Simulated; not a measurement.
# Al2H (doublet): inputs that go wrong at angle Al2–Al1–H3 = 125.4°

2 inputs are run for Al2H (doublet) as typed; the log has to tell whether the result can be used and what must change.

Computed with an electronic-structure code, Gaussian basis. Level: the settings change from run to run.

12 further runs of the same task are left out: 4 for a known fault of the program, 5 that didn't finish, 3 set aside as unsound or not needed.

### Step 1. What is computed

The geometry derives from a PBE0/def2-TZVP stationary point (not a proven minimum). One angle is set to the value named; bond lengths are kept.

3 atoms, charge 0, spin multiplicity 2.

Atoms are counted from 1 here; the program's logs count them from 0.

Bond lengths: Al1–Al2 2.677 Å, Al1–H3 1.619 Å. Angles: Al2–Al1–H3 125.4°.

### Step 2. Input 1

Input file in.yaml:

```yaml
crystal:
  periodic: [false, false, false]
  atoms:
    - {symbol: Al, position_ang: [0.611527, 0.300000, -1.237578]}
    - {symbol: Al, position_ang: [0.611527, 0.000000, -1.237578]}
    - {symbol: H, position_ang: [0.126410, 0.000000, 2.580071]}
basis:
  gaussian: {orbitals: cc-pVDZ}
magnetization: {spin_polarized: false, initial_magnetization: 1}
correlation: {method: ccsdt, electrons: outside_noble_gas}
scf: {omitted_lower_state_checks: [cluster_reference]}
```

Started as:

```
$ dft run in.yaml --threads 1 --pin off --events-out ev --progress --plain --max-ram 2393MiB
```

Output, shortened:

```text
Functional definition: HF
  name "HF"
  cite "Fock, Z. Phys. 61, 126 (1930) doi:10.1007/BF01340294"
  parent pbe
[...]
699 factors; integrals over basis functions are off by at most 2.0e-7 eV
[...]
a density is far from that of the atoms, so the factors are made again for it
763 factors; integrals over basis functions are off by at most 1.7e-7 eV
[...]
mean field -11292.67226273 eV, -414.9980512072 hartree, gradient 4.4e-6 eV, S^2 0.750000; 1 other end points of the search recorded, 0 dependent functions left out
10 core orbitals not correlated, not the lowest: weight in the atoms' cores, before any rotation towards them, 0.026 or more for the frozen orbitals, at most 0.022 for the correlated occupied ones
reference -11292.67226273 eV, -414.9980512072 hartree; 4, 3 occupied and 27, 28 virtual orbitals, 763 factors
second order -0.87527228 eV of doubles, -0.00001081 eV of singles
cycle   1  -0.99303828 eV  change   -1.2e-1 eV  update   2.0e-2
[...]
cycle   8  -1.02701492 eV  change    3.7e-7 eV  update   4.3e-7
Total energy: -11293.69927765 eV, -415.0357933092 hartree
Checks for a lower state left out: cluster_reference
```

It took 2.4 s on 1 thread of Arm Neoverse V1, shared host.

**Diagnosis.** The run converged, which proves nothing about the input. One atom lies on top of another. The shortest distance is 0.30 Å, against 1.62 Å in the geometry of step 1. Its energy belongs to another geometry. Cure: restore its position.

### Step 3. Input 2

Input file in.yaml:

```yaml
crystal:
  periodic: [false, false, false]
  atoms:
    - {symbol: Al, position_ang: [0.661527, 0.000000, -1.237578]}
    - {symbol: Al, position_ang: [0.611527, 0.000000, -1.237578]}
    - {symbol: H, position_ang: [0.126410, 0.000000, 2.580071]}
basis:
  gaussian: {orbitals: 6-31G}
magnetization: {spin_polarized: false, initial_magnetization: 1}
correlation: {method: ccsdt_q_b, electrons: outside_noble_gas, diis_vectors: 1}
```

The command is unchanged.

Output, shortened:

```text
Functional definition: HF
  name "HF"
  cite "Fock, Z. Phys. 61, 126 (1930) doi:10.1007/BF01340294"
  parent pbe
[...]
472 factors; integrals over basis functions are off by at most 5.4e-6 eV
[...]
a density is far from that of the atoms, so the factors are made again for it
494 factors; integrals over basis functions are off by at most 1.4e-6 eV
[...]
mean field 24000.83607532 eV, 882.0144574171 hartree, gradient 1.8e-6 eV, S^2 0.750000; 1 other end points of the search recorded, 1 dependent functions left out
[...]
mean field 24000.37471448 eV, 881.9975027190 hartree, gradient 1.8e-6 eV, S^2 0.750000; 2 other end points of the search recorded, 1 dependent functions left out
[...]
determinant 24000.37471448 eV, 881.9975027190 hartree, with singles and doubles 23998.53080314 eV, 881.9297402269 hartree
determinant 24000.83607532 eV, 882.0144574171 hartree, with singles and doubles 24000.68425242 eV, 882.0088780282 hartree
[...]
determinant 24004.67767403 eV, 882.1556335656 hartree, with singles and doubles 24002.60906120 eV, 882.0796134463 hartree
unrestricted determinant 23997.94469887 eV, 881.9082012925 hartree, S^2 1.7315
10 core orbitals not correlated, not the lowest: weight in the atoms' cores, before any rotation towards them, 0.043 or more for the frozen orbitals, at most 0.045 for the correlated occupied ones
reference 24000.37471448 eV, 881.9975027190 hartree; 4, 3 occupied and 13, 14 virtual orbitals, 494 factors
second order -0.97844491 eV of doubles, -0.01358399 eV of singles
cycle   1  -1.12971812 eV  change   -2.7e-1 eV  update   1.8e-1
[...]
cycle 109  -2.39862259 eV  change    2.5e-8 eV  update   3.8e-7
perturbative correction 0.00120949 eV, 0.0000444478 hartree
WARN: the results are in doubt because among natural orbitals the method converges to other amplitudes
WARN: the method's energy lies above the unrestricted determinant's, so it is not that of the lowest state
Total energy: 23997.97730138 eV, 881.9093994124 hartree
In doubt: among natural orbitals the method converges to other amplitudes
```

Run time: 10 s. Hardware: 1 thread of Arm Neoverse V1, shared host.

**Diagnosis.** The run converged, which proves nothing about the input. One atom lies on top of another. The shortest distance is 0.05 Å, against 1.62 Å in the geometry of step 1. Its energy belongs to another geometry. To mend it, restore its position.

### Step 4. Summary

```
input                     level      ended                            cause   time
    1     CCSDT on ROHF/cc-pVDZ  converged  one atom lies on top of another  2.4 s
    2  CCSDT(Q)/B on ROHF/6-31G  converged  one atom lies on top of another   10 s
```

2 converged. The input that converges on a wrong geometry or spin is the dangerous one: no error points at it, so geometry and ⟨S²⟩ have to be checked.
